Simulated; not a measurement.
# SiH3 (doublet): correlated methods under varied settings at distance H1–H2 along a hydrogen transfer = 0.793 Å

What do other methods and options give for SiH3 (doublet) at this geometry, and how long do they take?

Program: an electronic-structure code, Gaussian basis. Level of theory: the settings change from run to run. These are calculated values, not measurements.

7 further runs of the same task are left out: 1 for a mislabelled method, 6 that didn't finish.

### 1 The geometry

The geometry derives from fragments relaxed apart (PBE0/def2-TZVP) and kept rigid, so it is no stationary point. A hydrogen atom is moved between rigid fragments.

4 atoms, charge 0, spin multiplicity 2.

Atoms are counted from 1 here; the program's logs count them from 0.

Bond lengths: H1–H2 0.793 Å, Si3–H4 1.532 Å.

### 2 CCSD(T) on UHF/6-31G

in.yaml reads:

```yaml
crystal:
  periodic: [false, false, false]
  atoms:
    - {symbol: H, position_ang: [-2.398983, 0.047936, 0.000000]}
    - {symbol: H, position_ang: [-1.605983, 0.047936, 0.000000]}
    - {symbol: Si, position_ang: [0.125017, 0.047936, 0.000000]}
    - {symbol: H, position_ang: [0.521452, -1.431577, 0.000000]}
basis:
  gaussian: {orbitals: 6-31G}
magnetization: {spin_polarized: true, initial_magnetization: 1}
correlation: {method: ccsd_t, electrons: outside_noble_gas}
scf: {lower_state_search: light}
```

On the command line:

```
$ dft run in.yaml --threads 1 --pin off --events-out ev --progress --plain --max-ram 2393MiB
```

The log of the run:

```text
Functional definition: HF
  name "HF"
  cite "Fock, Z. Phys. 61, 126 (1930) doi:10.1007/BF01340294"
  parent pbe
  exchange = exact_x
  correlation = 0
236 factors; integrals over basis functions are off by at most 8.6e-4 eV
mean field evaluation 1: about -7904.1749 eV, gradient 6.2e0 eV
mean field evaluation 2: about -7904.1748 eV, gradient 6.1e0 eV
mean field evaluation 4: about -7904.6347 eV, gradient 3.8e-1 eV
mean field evaluation 8: about -7904.6400 eV, gradient 5.1e-5 eV
mean field evaluation 16: about -7904.6382 eV, gradient 8.8e-2 eV
mean field evaluation 32: about -7904.6030 eV, gradient 5.0e-1 eV
mean field evaluation 64: about -7903.9462 eV, gradient 1.6e-3 eV
mean field evaluation 96: about -7901.8902 eV, gradient 1.7e-1 eV
mean field evaluation 128: about -7902.1255 eV, gradient 2.5e-1 eV
mean field evaluation 160: about -7901.8901 eV, gradient 1.1e-3 eV
mean field evaluation 192: about -7902.1248 eV, gradient 2.1e-1 eV
mean field evaluation 224: about -7901.8901 eV, gradient 1.3e-3 eV
mean field -7904.63998797 eV, -290.4901616005 hartree, gradient 1.2e-6 eV, S^2 0.761993; 12 other end points of the search recorded, 0 dependent functions left out
determinant -7904.63998797 eV, -290.4901616005 hartree, with singles and doubles -7906.65596728 eV, -290.5642474735 hartree
determinant -7903.94619006 eV, -290.4646649975 hartree, with singles and doubles -7905.91848780 eV, -290.5371456027 hartree
determinant -7902.12650957 eV, -290.3977929729 hartree, with singles and doubles -7904.39968356 eV, -290.4813305764 hartree
determinant -7902.02538920 eV, -290.3940768680 hartree, with singles and doubles -7904.08895304 eV, -290.4699114405 hartree
determinant -7901.89005474 eV, -290.3891034184 hartree, with singles and doubles -7904.00659607 eV, -290.4668848775 hartree
determinant -7901.61894671 eV, -290.3791403819 hartree, with singles and doubles -7903.53645115 eV, -290.4496073702 hartree
5 core orbitals not correlated: weight in the atoms' cores, before any rotation towards them, 1.000 or more for the frozen orbitals, at most 0.000 for the correlated occupied ones
reference -7904.63998797 eV, -290.4901616005 hartree; 4, 3 occupied and 10, 11 virtual orbitals, 236 factors
second order -1.39894137 eV of doubles, -0.00000000 eV of singles
cycle   1  -2.01600277 eV  change   -2.3e-5 eV  update   1.3e-3
cycle   2  -2.01609548 eV  change   -9.3e-5 eV  update   1.1e-3
cycle   3  -2.01611802 eV  change   -2.3e-5 eV  update   4.8e-4
cycle   4  -2.01616100 eV  change   -4.3e-5 eV  update   2.3e-4
cycle   5  -2.01631931 eV  change   -1.6e-4 eV  update   7.8e-5
cycle   6  -2.01637998 eV  change   -6.1e-5 eV  update   2.7e-5
cycle   7  -2.01637098 eV  change    9.0e-6 eV  update   1.1e-5
cycle   8  -2.01635397 eV  change    1.7e-5 eV  update   4.5e-6
cycle   9  -2.01635293 eV  change    1.0e-6 eV  update   1.4e-6
perturbative correction -0.01910376 eV, -0.0007020503 hartree
Total energy: -7906.67544466 eV, -290.5649632542 hartree
```

Wall time 0.78 s (1 thread of Intel Xeon Platinum 8375C at 2.90GHz, shared host).

From the report: ⟨S²⟩ of the determinant 0.762 (pure doublet: 0.75); correlation -2.0355 eV; T1 0.014; largest double amplitude 0.09.

### 3 BCCD(T) on UHF/def2-SVP

Changes to in.yaml since step 2:

```diff
@@ -8,5 +8,4 @@
 basis:
-  gaussian: {orbitals: 6-31G}
+  gaussian: {orbitals: def2-SVP}
 magnetization: {spin_polarized: true, initial_magnetization: 1}
-correlation: {method: ccsd_t, electrons: outside_noble_gas}
-scf: {lower_state_search: light}
+correlation: {method: bccd_t, electrons: all}
```

Same command.

The log of the run:

```text
Functional definition: HF
  name "HF"
  cite "Fock, Z. Phys. 61, 126 (1930) doi:10.1007/BF01340294"
  parent pbe
  exchange = exact_x
  correlation = 0
323 factors; integrals over basis functions are off by at most 1.4e-3 eV
mean field evaluation 1: about -7902.5618 eV, gradient 6.9e0 eV
mean field evaluation 2: about -7902.5617 eV, gradient 6.9e0 eV
mean field evaluation 4: about -7903.1535 eV, gradient 5.3e-1 eV
mean field evaluation 8: about -7903.1597 eV, gradient 7.3e-6 eV
mean field evaluation 16: about -7902.5038 eV, gradient 4.4e-1 eV
mean field evaluation 32: about -7902.9082 eV, gradient 4.2e0 eV
mean field evaluation 64: about -7902.5064 eV, gradient 1.3e-1 eV
mean field evaluation 96: about -7900.5540 eV, gradient 8.5e-4 eV
mean field evaluation 128: about -7902.5068 eV, gradient 4.6e-2 eV
mean field evaluation 160: about -7900.3584 eV, gradient 1.7e0 eV
mean field evaluation 192: about -7903.1597 eV, gradient 1.3e-2 eV
mean field evaluation 224: about -7900.5540 eV, gradient 7.0e-3 eV
mean field evaluation 256: about -7900.6176 eV, gradient 3.9e-3 eV
mean field -7903.15973919 eV, -290.4357634610 hartree, gradient 7.4e-6 eV, S^2 0.771563; 13 other end points of the search recorded, 0 dependent functions left out
determinant -7903.15973919 eV, -290.4357634610 hartree, with singles and doubles -7906.87595087 eV, -290.5723317214 hartree
determinant -7902.50693257 eV, -290.4117732605 hartree, with singles and doubles -7906.24743961 eV, -290.5492343585 hartree
determinant -7900.61750879 eV, -290.3423382171 hartree, with singles and doubles -7904.28005371 eV, -290.4769342603 hartree
determinant -7900.55398723 eV, -290.3400038428 hartree, with singles and doubles -7904.11537546 eV, -290.4708824465 hartree
determinant -7900.37200671 eV, -290.3333161821 hartree, with singles and doubles -7903.94826100 eV, -290.4647411033 hartree
determinant -7899.92573207 eV, -290.3169158915 hartree, with singles and doubles -7903.62698577 eV, -290.4529344562 hartree
reference -7903.15973919 eV, -290.4357634610 hartree; 9, 8 occupied and 24, 25 virtual orbitals, 323 factors
second order -2.88485149 eV of doubles, -0.00000000 eV of singles
cycle   1  -3.71507333 eV  change    1.1e-3 eV  update   4.8e-3
cycle   2  -3.71289453 eV  change    2.2e-3 eV  update   2.6e-3
cycle   3  -3.71172192 eV  change    1.2e-3 eV  update   2.0e-3
cycle   4  -3.71227128 eV  change   -5.5e-4 eV  update   1.1e-3
cycle   5  -3.71252188 eV  change   -2.5e-4 eV  update   5.2e-4
cycle   6  -3.71246910 eV  change    5.3e-5 eV  update   2.3e-4
cycle   7  -3.71250038 eV  change   -3.1e-5 eV  update   1.1e-4
cycle   8  -3.71248568 eV  change    1.5e-5 eV  update   4.9e-5
cycle   9  -3.71247485 eV  change    1.1e-5 eV  update   2.2e-5
cycle  10  -3.71247280 eV  change    2.1e-6 eV  update   8.9e-6
perturbative correction -0.08143227 eV, -0.0029925806 hartree
Total energy: -7906.95364425 eV, -290.5751869006 hartree
```

Wall time 3.3 s (1 thread of Intel Xeon Platinum 8375C at 2.90GHz, shared host).

From the report: ⟨S²⟩ of the determinant 0.772 (pure doublet: 0.75); correlation -3.7939 eV; largest double amplitude 0.08.

### 4 CCSD(T) on UHF/6-31++G**

Changes to in.yaml since step 3:

```diff
@@ -8,4 +8,4 @@
 basis:
-  gaussian: {orbitals: def2-SVP}
+  gaussian: {orbitals: "6-31++G**"}
 magnetization: {spin_polarized: true, initial_magnetization: 1}
-correlation: {method: bccd_t, electrons: all}
+correlation: {method: ccsd_t, electrons: outside_noble_gas}
```

Same command.

The log of the run:

```text
Functional definition: HF
  name "HF"
  cite "Fock, Z. Phys. 61, 126 (1930) doi:10.1007/BF01340294"
  parent pbe
  exchange = exact_x
  correlation = 0
362 factors; integrals over basis functions are off by at most 9.8e-4 eV
mean field evaluation 1: about -7904.6909 eV, gradient 6.7e0 eV
mean field evaluation 2: about -7904.7012 eV, gradient 6.7e0 eV
mean field evaluation 4: about -7905.3270 eV, gradient 5.3e-1 eV
mean field evaluation 8: about -7905.3329 eV, gradient 2.0e-3 eV
mean field evaluation 16: about -7905.3260 eV, gradient 5.4e-1 eV
mean field evaluation 32: about -7904.7006 eV, gradient 4.5e-1 eV
mean field evaluation 64: about -7905.2891 eV, gradient 5.3e-1 eV
mean field evaluation 96: about -7904.7036 eV, gradient 5.2e-1 eV
mean field evaluation 128: about -7902.7229 eV, gradient 1.1e-1 eV
mean field evaluation 160: about -7902.1524 eV, gradient 6.2e-2 eV
mean field evaluation 192: about -7902.7859 eV, gradient 1.7e-2 eV
mean field evaluation 224: about -7902.5170 eV, gradient 1.7e-2 eV
mean field evaluation 256: about -7905.3318 eV, gradient 8.4e-2 eV
mean field evaluation 288: about -7902.5924 eV, gradient 2.1e0 eV
mean field evaluation 320: about -7902.8240 eV, gradient 2.1e0 eV
mean field -7905.33287189 eV, -290.5156246147 hartree, gradient 1.1e-6 eV, S^2 0.764598; 13 other end points of the search recorded, 0 dependent functions left out
determinant -7905.33287189 eV, -290.5156246147 hartree, with singles and doubles -7908.67536122 eV, -290.6384588322 hartree
determinant -7904.71143742 eV, -290.4927873192 hartree, with singles and doubles -7908.06053004 eV, -290.6158642029 hartree
determinant -7902.78593542 eV, -290.4220264260 hartree, with singles and doubles -7906.10127128 eV, -290.5438627717 hartree
determinant -7902.72340795 eV, -290.4197285837 hartree, with singles and doubles -7905.91790904 eV, -290.5371243338 hartree
determinant -7902.51702233 eV, -290.4121440522 hartree, with singles and doubles -7905.75388912 eV, -290.5310967128 hartree
determinant -7902.15255482 eV, -290.3987501184 hartree, with singles and doubles -7905.43368715 eV, -290.5193295074 hartree
5 core orbitals not correlated: weight in the atoms' cores, before any rotation towards them, 1.000 or more for the frozen orbitals, at most 0.000 for the correlated occupied ones
reference -7905.33287189 eV, -290.5156246147 hartree; 4, 3 occupied and 32, 33 virtual orbitals, 362 factors
second order -2.55129966 eV of doubles, -0.00000000 eV of singles
cycle   1  -3.31716761 eV  change   -7.5e-2 eV  update   1.4e-2
cycle   2  -3.32003179 eV  change   -2.9e-3 eV  update   4.3e-3
cycle   3  -3.32177697 eV  change   -1.7e-3 eV  update   1.7e-3
cycle   4  -3.32226212 eV  change   -4.9e-4 eV  update   6.1e-4
cycle   5  -3.32234981 eV  change   -8.8e-5 eV  update   3.1e-4
cycle   6  -3.32243341 eV  change   -8.4e-5 eV  update   1.5e-4
cycle   7  -3.32244642 eV  change   -1.3e-5 eV  update   6.0e-5
cycle   8  -3.32243612 eV  change    1.0e-5 eV  update   2.5e-5
cycle   9  -3.32242996 eV  change    6.2e-6 eV  update   1.4e-5
cycle  10  -3.32242846 eV  change    1.5e-6 eV  update   8.7e-6
perturbative correction -0.06402766 eV, -0.0023529733 hartree
Total energy: -7908.71932801 eV, -290.6400745819 hartree
```

Run time: 2.5 s. Hardware: 1 thread of Intel Xeon Platinum 8375C at 2.90GHz, shared host.

From the report: ⟨S²⟩ of the determinant 0.765 (pure doublet: 0.75); correlation -3.3865 eV; T1 0.016; largest double amplitude 0.06.

### 5 BCCD(T)/def2-TZVP

Changes to in.yaml since step 4:

```diff
@@ -8,4 +8,7 @@
 basis:
-  gaussian: {orbitals: "6-31++G**"}
+  gaussian: {orbitals: def2-TZVP}
 magnetization: {spin_polarized: true, initial_magnetization: 1}
-correlation: {method: ccsd_t, electrons: outside_noble_gas}
+hamiltonian: {xc: {name: B3LYP}}
+correlation: {method: bccd_t, electrons: outside_noble_gas}
+scf: {lower_state_search: full}
+output: {forces: true}
```

Same command.

The log of the run:

```text
Functional definition: B3LYP
  name "B3LYP"
  cite "Stephens, Devlin, Chabalowski & Frisch, J. Phys. Chem. 98, 11623 (1994) doi:10.1021/j100096a001"
  cite "Becke, Phys. Rev. A 38, 3098 (1988) doi:10.1103/PhysRevA.38.3098"
  cite "Lee, Yang & Parr, Phys. Rev. B 37, 785 (1988) doi:10.1103/PhysRevB.37.785"
  cite "Vosko, Wilk & Nusair, Can. J. Phys. 58, 1200 (1980) doi:10.1139/p80-159"
  parameter a0 = 0.2
  parameter ax = 0.72
  parameter ac = 0.81
  exchange = (1 - a0 - ax)*slater_x + ax*b88_x + a0*exact_x
  correlation = (1 - ac)*vwn_rpa_c + ac*lyp_c
366 factors; integrals over basis functions are off by at most 1.4e-3 eV
mean field evaluation 1: about -7922.9384 eV, gradient 7.3e0 eV
mean field evaluation 2: about -7922.9616 eV, gradient 7.3e0 eV
mean field evaluation 4: about -7923.4059 eV, gradient 9.9e-1 eV
mean field evaluation 8: about -7923.4151 eV, gradient 1.2e-2 eV
mean field evaluation 16: about -7923.4151 eV, gradient 1.6e-4 eV
mean field evaluation 32: about -7922.1556 eV, gradient 4.8e0 eV
mean field evaluation 64: about -7923.4151 eV, gradient 3.7e-6 eV
mean field evaluation 96: about -7923.4083 eV, gradient 6.6e-1 eV
mean field -7923.41507178 eV, -291.1801332042 hartree, gradient 6.4e-6 eV, S^2 0.755605; 7 other end points of the search recorded, 0 dependent functions left out
5 core orbitals not correlated: weight in the atoms' cores, before any rotation towards them, 1.000 or more for the frozen orbitals, at most 0.000 for the correlated occupied ones
reference -7905.64017802 eV, -290.5269179068 hartree; 4, 3 occupied and 46, 47 virtual orbitals, 366 factors
second order -3.27325884 eV of doubles, -0.16256041 eV of singles
cycle   1  -3.94431400 eV  change   -5.1e-1 eV  update   6.2e-2
cycle   2  -4.15106294 eV  change   -2.1e-1 eV  update   2.3e-2
cycle   3  -4.17521870 eV  change   -2.4e-2 eV  update   7.8e-3
cycle   4  -4.17736884 eV  change   -2.2e-3 eV  update   3.3e-3
cycle   5  -4.17675160 eV  change    6.2e-4 eV  update   1.2e-3
cycle   6  -4.17671697 eV  change    3.5e-5 eV  update   6.4e-4
cycle   7  -4.17684326 eV  change   -1.3e-4 eV  update   4.4e-4
cycle   8  -4.17682987 eV  change    1.3e-5 eV  update   2.7e-4
cycle   9  -4.17680096 eV  change    2.9e-5 eV  update   1.3e-4
cycle  10  -4.17680024 eV  change    7.3e-7 eV  update   5.8e-5
cycle  11  -4.17681981 eV  change   -2.0e-5 eV  update   2.6e-5
cycle  12  -4.17681643 eV  change    3.4e-6 eV  update   1.2e-5
cycle  13  -4.17681116 eV  change    5.3e-6 eV  update   5.4e-6
cycle  14  -4.17680990 eV  change    1.3e-6 eV  update   2.3e-6
cycle  15  -4.17681005 eV  change   -1.5e-7 eV  update   9.9e-7
cycle  16  -4.17681030 eV  change   -2.4e-7 eV  update   4.6e-7
cycle  17  -4.17681037 eV  change   -7.5e-8 eV  update   2.1e-7
perturbative correction -0.11975724 eV, -0.0044009976 hartree
the calculation of the forces begins
Total energy: -7909.93674563 eV, -290.6848138544 hartree
Atom 0 at    -2.398983     0.047936     0.000000 Å, force     0.737878    -0.339154    -0.000000 eV/Å
Atom 1 at    -1.605983     0.047936     0.000000 Å, force    -2.062160     0.139945     0.000000 eV/Å
Atom 2 at     0.125017     0.047936     0.000000 Å, force     1.736385     0.209468     0.000000 eV/Å
Atom 3 at     0.521452    -1.431577     0.000000 Å, force    -0.412103    -0.010258     0.000000 eV/Å
Dipole moment:    -0.242698    -0.024946     0.000000 e Å
```

Wall time 8.5 s (1 thread of Intel Xeon Platinum 8375C at 2.90GHz, shared host); peak memory 0.26 GiB.

From the report: ⟨S²⟩ of the determinant 0.756 (pure doublet: 0.75); correlation -4.2966 eV; largest double amplitude 0.08.

### 6 All runs side by side

Where basis and cores are those of an earlier FCI/6-31G run (-7906.6845 eV), and the state is the same kind, the miss against it is given.

```csv
level,correlated,functions,energy (eV),from FCI (meV),time
CCSD(T) on UHF/6-31G,outside noble gas,19,-7906.6754,9.0,0.78 s
BCCD(T) on UHF/def2-SVP,all,33,-7906.9536,,3.3 s
CCSD(T) on UHF/6-31++G**,outside noble gas,41,-7908.7193,,2.5 s
BCCD(T)/def2-TZVP (on B3LYP orbitals),outside noble gas,55,-7909.9367,,8.5 s
```

### 7 Summary of results

| quantity | value |
| --- | --- |
| runs | 4 |
| quickest | CCSD(T) on UHF/6-31G, 0.78 s |
| slowest | BCCD(T)/def2-TZVP (on B3LYP orbitals), 8.5 s |

Total energies in different bases, with other cores or another treatment of relativity can't be set against each other. BCCD(T)/def2-TZVP (on B3LYP orbitals) took 11 times as long as CCSD(T) on UHF/6-31G; the jobs differ in more than the method.
